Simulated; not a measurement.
Property card for Zn3N2

Zn$_{3}$N$_{2}$:
```cif
data_N32Zn48
_chemical_formula_sum 'Zn48 N32'
_space_group_name_H-M_alt 'Ia-3'
_space_group_IT_number 206
_space_group_name_Hall '-I 2b 2c 3'
_cell_length_a 9.71607
_cell_length_b 9.71607
_cell_length_c 9.71607
_cell_angle_alpha 90.000
_cell_angle_beta 90.000
_cell_angle_gamma 90.000
loop_
_atom_site_label
_atom_site_type_symbol
_atom_site_symmetry_multiplicity
_atom_site_Wyckoff_symbol
_atom_site_fract_x
_atom_site_fract_y
_atom_site_fract_z
_atom_site_occupancy
Zn1 Zn 48 e 0.10166 0.34971 0.12657 1
N1 N 24 d 0.00000 0.25000 0.47933 1
N2 N 8 b 0.25000 0.25000 0.25000 1
```
(The calculation used a cell of 40 atoms; values per cell refer to that cell.)

Space group Ia-3 (No. 206), anti-bixbyite; conventional cell a = b = c = 9.716 Å, α = β = γ = 90.00°.

Method: r²SCAN in a plane-wave PAW code. The cell and atoms are relaxed at this level. Other levels are named where they apply.

### Cell and energy

- Volume per atom: 11.47 Å³
- Density: 6.49 g/cm³
- Formation energy from the elements (no fitted shifts): -0.022 eV/atom

### Electronic structure

* **Band gap**: 0.12 eV (direct)
* **Valence-band maximum**: at Γ
* **Conduction-band minimum**: at Γ
* **Electron effective mass**: 0.018 mₑ (isotropic)
* **Hole effective mass, band 1 of 3 at the edge**: 1.0 along [100], 4.3 along [110], 2.1 along [111] (mₑ)
* **Hole effective mass, band 2 of 3 at the edge**: 1.0 along [100], 1.0 along [110], 2.1 along [111] (mₑ)
* **Hole effective mass, band 3 of 3 at the edge**: 0.018 along [100], 0.018 along [110], 0.017 along [111] (mₑ)
* **HSE06 gap on the r²SCAN cell**: 0.92 eV

### Mechanics

- Bulk modulus (Birch–Murnaghan fit) = 151 GPa
- Pressure derivative B′ = 4.6
- Elastic constants (relaxed ions, GPa) = C11 = 223, C12 = 117, C44 = 75.6
- Mechanical stability = stable (all eigenvalues of C positive)
- Hill bulk and shear moduli = 152 and 65.6 GPa
- Young's modulus = 172 GPa
- Poisson's ratio = 0.31
- Debye temperature from the elastic constants = 470 K

### Charges

- Bader charges: Zn +1.05, N -1.59 to -1.57 e

Measured values beside these (the calculation is for a static lattice, so differences also hold thermal and zero-point effects unless the basis says static lattice):

| quantity | measured | r²SCAN | basis and source |
|---|---|---|---|
| ΔH_f (eV/atom) | -0.05 | -0.02 | room temperature; 298 K; as given in Rico Friedrich, Stefano Curtarolo, The Journal of Chemical Physics (2024), arXiv:2310.18187 |

Symmetry was held in the r²SCAN relaxation. The references are the lowest solids computed at this level, not always the standard phases (solids in place of the gases).

Potentials: the later of the program's two PAW sets.
